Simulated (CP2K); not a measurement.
**SO (sulfur oxide): U-r2SCAN/TZV2P-MOLOPT-SCAN-GTH (core potential)**

Aim: the energy change on altering one bond length of SO (sulfur oxide) at U-r2SCAN/TZV2P-MOLOPT-SCAN-GTH (core potential), from 2 runs. 

The calculation is run with CP2K 2026.2.

1 further run of the same task is left out (set aside as unsound or not needed).

**What is known from experiment.**

Sulphur monoxide is a diatomic radical with a X ³Σ⁻ ground state. The ground-state values below come from millimetre-wave to terahertz rotational spectroscopy of the gas at room temperature, the radical being made in a DC discharge [1]. Their uncertainties are one standard deviation.

The rotational constant B of the ground vibrational level is 21523.55568 ± 0.00026 MHz for ³²S¹⁶O, 21102.73094 ± 0.00043 MHz for ³⁴S¹⁶O, 20677.80826 ± 0.00076 MHz for ³²S¹⁷O and 19929.27860 ± 0.00042 MHz for ³²S¹⁸O [1]. Zero-point vibration places B for the main species roughly 0.4% below the equilibrium constant, a difference far larger than the experimental error.

The electron spin-spin constant λ, equal to half the zero-field splitting parameter D, is 158254.386 ± 0.008 MHz (about 5.3 cm⁻¹) in ³²S¹⁶O and 158236.11 ± 0.04 MHz in ³²S¹⁸O [1]. For ¹⁷O in ³²S¹⁷O, the hyperfine structure gives a Fermi contact constant b_F of −39.784 ± 0.017 MHz, a dipolar constant c of 95.359 ± 0.030 MHz and a quadrupole coupling eQq of −3.737 ± 0.078 MHz [1].

Excited states of ³²S¹⁶O were measured by Fourier-transform ultraviolet absorption in a microwave discharge seeded with SO₂ [2]. The term energies of single vibrational levels, counted from the minimum of the ground-state potential, are 39491.262 ± 0.027 cm⁻¹ for A ³Π (v=2), 44954.26 ± 0.16 cm⁻¹ for B ³Σ⁻ (v=5) and 45420.583 ± 0.079 cm⁻¹ for C ³Π (v=1) [2]. They are therefore neither equilibrium term energies nor transition energies from the lowest level. The rotational constants of the same levels are 0.56824 ± 0.00010, 0.4738 ± 0.0005 and 0.56302 ± 0.00024 cm⁻¹ respectively [2].

The spin-orbit constant is 155.416 ± 0.016 cm⁻¹ in A (v=2) and −181.858 ± 0.092 cm⁻¹ in C (v=1), while λ is 3.051 ± 0.012 cm⁻¹ in B (v=8) [2]. The constants given for the B and C levels are deperturbed: the effect of interactions between levels has been removed through a model [2].

Morse potentials give equilibrium bond lengths of 1.77526 ± 0.00005 Å for the B state, valid up to v=14, and 1.65708 ± 0.00006 Å for the C state, valid up to v=4 [2]. Both lengths depend on the assumed form of the curve.

A further absorption band has been tentatively assigned to a ¹Π upper state. Under that assumption the state has an equilibrium term energy of 55397 ± 5 cm⁻¹, a harmonic wavenumber of 1321 ± 5 cm⁻¹ and an equilibrium rotational constant of 0.766 ± 0.010 cm⁻¹ [2]. These three constants stand or fall with the assignment.

Sources

[1] "Rare isotopic species of sulphur monoxide: the rotational spectrum in the THz region" (2015, arXiv:1509.06566)
[2] "Ultraviolet photoabsorption in the $B\,{}^3{\Sigma}^- - X\,{}^3{\Sigma}^-$ and $C\,{}^3{\Pi} - X\,{}^3{\Sigma}^-$ band systems of SO sulphur isotopologues" (2023, arXiv:2301.05230)

This is context; the session makes no direct comparison.

### Step 1. The system as given

SO: 2 atoms, total charge 0, spin state triplet. SMILES: `O=S`. The bond length is the measured one.

Bond lengths: O1–S2 1.481 Å.

### Step 2. The energy at U-r2SCAN/TZV2P-MOLOPT-SCAN-GTH (core potential)

The input, gas.inp:

```
&global
  project gas
  run_type ENERGY
  print_level MEDIUM
&end
&force_eval
  method QS
  &dft
    basis_set_file_name BASIS_MOLOPT_UZH
    potential_file_name POTENTIAL_UZH
    multiplicity 3
    unrestricted_kohn_sham T
    &qs
      method GPW
      eps_default 1.0E-10
    &end
    &mgrid
      cutoff 550
      rel_cutoff 50
      ngrids 4
    &end
    &poisson
      periodic NONE
      poisson_solver MULTIPOLE
    &end
    &scf
      scf_guess ATOMIC
      eps_scf 1.0E-06
      max_scf 50
      &ot
        minimizer DIIS
        preconditioner FULL_SINGLE_INVERSE
      &end
      &outer_scf
        eps_scf 1.0E-06
        max_scf 10
      &end
    &end
    &xc
      &xc_functional
        &mgga_x_r2scan
        &end
        &mgga_c_r2scan
        &end
      &end
    &end
    &print
      &moments
        periodic F
        reference COM
        max_moment 1
      &end
      &mo_cubes
        nlumo 3
        nhomo -1
        write_cube F
      &end
      &hirshfeld OFF
      &end
    &end
  &end
  &subsys
    &cell
      abc 7 7 8.5
      periodic NONE
    &end
    &coord
      O      0.000000     0.000000     0.000000
      S      0.000000     0.000000     1.481087
    &end
    &topology
      &center_coordinates
      &end
    &end
    &kind O
      basis_set TZV2P-MOLOPT-SCAN-GTH-q6
      potential GTH-SCAN-q6
    &end
    &kind S
      basis_set TZV2P-MOLOPT-SCAN-GTH-q6
      potential GTH-SCAN-q6
    &end
  &end
&end
```

On the command line:

```bash
$ OMP_NUM_THREADS=1 cp2k.psmp -i gas.inp -o gas.out
```

Output:

```text
CP2K| version string:                                       CP2K version 2026.2
[...]
 GLOBAL| Method name                                                        CP2K
[...]
 GLOBAL| Run type                                                         ENERGY
[...]
 DFT| Spin unrestricted (spin-polarized) Kohn-Sham calculation               UKS
 DFT| Multiplicity                                                             3
[...]
 DFT| Charge                                                                   0
[...]
 FUNCTIONAL| MGGA_X_R2SCAN:
[...]
 FUNCTIONAL| MGGA_C_R2SCAN:
[...]
 QS| Method:                                                                 GPW
[...]
 QS| Density cutoff [a.u.]:                                                275.0
[...]
 QS| Relative density cutoff [a.u.]:                                        25.0
[...]
                             - Atoms:                                          2
[...]
                             - Spherical basis functions:                     58
[...]
 Number of electrons:                                                          7
[...]
     1 OT DIIS     0.80E-01    2.0     0.09601556       -25.1956816407 -2.52E+01
[...]
    35 OT DIIS     0.80E-01    2.3     0.00000092       -26.1556681326  2.00E-10
  *** SCF run converged in    35 steps ***
[...]
  Overlap energy of the core charge distribution:               0.00000005758850
  Self energy of the core charge distribution:                -66.89115213568842
  Core Hamiltonian energy:                                     17.21990503564808
  Hartree energy:                                              29.20062473247134
  Exchange-correlation energy:                                 -5.68504582257209
  Total energy:                                               -26.15566813255260
[...]
                     Mulliken Population Analysis
 #  Atom  Element  Kind  Atomic population (alpha,beta) Net charge  Spin moment
       1     O        1         3.435713     2.718721    -0.154434     0.716992
       2     S        2         3.564287     2.281279     0.154434     1.283008
 # Total charge and spin        7.000000     5.000000    -0.000000     2.000000
[...]
  Dipole moment [Debye]
    X=  0.1365870E-04 Y= -0.1834723E-04 Z=  0.1493969E+01  Total=      1.4939694
[...]
 HOMO - LUMO gap [eV] :    6.045587
 ENERGY| Total FORCE_EVAL ( QS ) energy [hartree]            -26.155668132552595
[...]
```

It took 82 s on 1 thread of Arm Neoverse V1, shared host; peak memory 0.76 GiB.

### Step 3. The distorted shape

The input, job.inp:

```
&FORCE_EVAL
  METHOD QUICKSTEP
  &DFT
    BASIS_SET_FILE_NAME BASIS_MOLOPT_UZH
    POTENTIAL_FILE_NAME POTENTIAL_UZH
    MULTIPLICITY 3
    UKS T
    &QS
      METHOD GPW
      EPS_DEFAULT 1.0E-10
    &END QS
    # plane-wave cutoff in Ry
    &MGRID
      CUTOFF 550
      REL_CUTOFF 50
      NGRIDS 4
    &END MGRID
    &POISSON
      PERIODIC NONE
      POISSON_SOLVER MULTIPOLE
    &END POISSON
    # SCF settings
    &SCF
      SCF_GUESS ATOMIC
      EPS_SCF 1.0E-06
      MAX_SCF 50
      &OT
        MINIMIZER DIIS
        PRECONDITIONER FULL_ALL
      &END OT
      &OUTER_SCF
        EPS_SCF 1.0E-06
        MAX_SCF 8
      &END OUTER_SCF
    &END SCF
    # exchange and correlation
    &XC
      &XC_FUNCTIONAL
        &MGGA_X_R2SCAN
        &END MGGA_X_R2SCAN
        &MGGA_C_R2SCAN
        &END MGGA_C_R2SCAN
      &END XC_FUNCTIONAL
    &END XC
    # extra output
    &PRINT
      &MOMENTS
        PERIODIC F
        REFERENCE COM
        MAX_MOMENT 1
      &END MOMENTS
      &MO_CUBES
        NLUMO 1
        NHOMO -1
        WRITE_CUBE F
      &END MO_CUBES
      &HIRSHFELD OFF
      &END HIRSHFELD
    &END PRINT
  &END DFT
  # atoms, cell and kinds
  &SUBSYS
    &CELL
      ABC 7 7 9.7
      PERIODIC NONE
    &END CELL
    &COORD
      SCALED T
      O    0.50000000   0.50000000   0.36257732
      S    0.50000000   0.50000000   0.63742268
    &END COORD
    &KIND O
      BASIS_SET TZV2P-MOLOPT-SCAN-GTH-q6
      POTENTIAL GTH-SCAN-q6
    &END KIND
    &KIND S
      BASIS_SET TZV2P-MOLOPT-SCAN-GTH-q6
      POTENTIAL GTH-SCAN-q6
    &END KIND
  &END SUBSYS
&END FORCE_EVAL

&GLOBAL
  PROJECT job
  RUN_TYPE ENERGY
  PRINT_LEVEL MEDIUM
&END GLOBAL
```

On the command line:

```bash
$ OMP_NUM_THREADS=1 cp2k.psmp job.inp > job.out
```

Output:

```text
CP2K| version string:                                       CP2K version 2026.2
[...]
 GLOBAL| Method name                                                        CP2K
[...]
 GLOBAL| Run type                                                         ENERGY
[...]
 DFT| Spin unrestricted (spin-polarized) Kohn-Sham calculation               UKS
 DFT| Multiplicity                                                             3
[...]
 DFT| Charge                                                                   0
[...]
 FUNCTIONAL| MGGA_X_R2SCAN:
[...]
 FUNCTIONAL| MGGA_C_R2SCAN:
[...]
 QS| Method:                                                                 GPW
[...]
 QS| Density cutoff [a.u.]:                                                275.0
[...]
 QS| Relative density cutoff [a.u.]:                                        25.0
[...]
                             - Atoms:                                          2
[...]
                             - Spherical basis functions:                     58
[...]
 Number of electrons:                                                          7
[...]
     1 OT DIIS     0.15E+00    2.5     0.07356095       -25.2993223467 -2.53E+01
[...]
    46 OT DIIS     0.15E+00    2.8     0.00000097       -25.9618839634 -3.62E-09
  *** SCF run converged in    46 steps ***
[...]
  Overlap energy of the core charge distribution:               0.00000000000000
  Self energy of the core charge distribution:                -66.89115213568842
  Core Hamiltonian energy:                                     16.83605137362856
  Hartree energy:                                              29.62262937076463
  Exchange-correlation energy:                                 -5.52941257213573
  Total energy:                                               -25.96188396343096
[...]
                     Mulliken Population Analysis
 #  Atom  Element  Kind  Atomic population (alpha,beta) Net charge  Spin moment
       1     O        1         3.966170     2.108615    -0.074785     1.857556
       2     S        2         3.033830     2.891385     0.074785     0.142444
 # Total charge and spin        7.000000     5.000000     0.000000     2.000000
[...]
  Dipole moment [Debye]
    X= -0.6980431E-04 Y= -0.1549651E-04 Z=  0.8915467E+00  Total=      0.8915467
[...]
 HOMO - LUMO gap [eV] :    1.518746
 ENERGY| Total FORCE_EVAL ( QS ) energy [hartree]            -25.961883963430964
[...]
```

It took 4.7 min on 1 thread of Arm Neoverse V1, shared host; peak memory 0.88 GiB.

### Step 4. Summary of results

At U-r2SCAN/TZV2P-MOLOPT-SCAN-GTH (core potential):

| quantity | value |
| --- | --- |
| first shape: total energy | -26.15567 Eh |
| first shape: dipole moment | 1.49 D |
| first shape: HOMO energy (highest over α and β) | -6.51 eV |
| first shape: LUMO energy (lowest over α and β) | -3.87 eV |
| first shape: ⟨S²⟩ | 2.013 |
| distorted shape: total energy | -25.96188 Eh |
| distorted shape: dipole moment | 0.89 D |
| distorted shape: HOMO energy (highest over α and β) | -7.02 eV |
| distorted shape: LUMO energy (lowest over α and β) | -5.51 eV |
| distorted shape: ⟨S²⟩ | 2.781 |
| energy change with the O1–S2 bond stretched from 1.481 to 2.666 Å | 5.273 eV |

In words: With the O1–S2 bond stretched from 1.481 to 2.666 Å the energy rises by 5.27 eV (122 kcal/mol). The first shape isn't relaxed at this level, so the change isn't measured from a minimum. ⟨S²⟩ (distorted shape) is 2.78 where a pure triplet has 2.00: the reference is spin-contaminated.
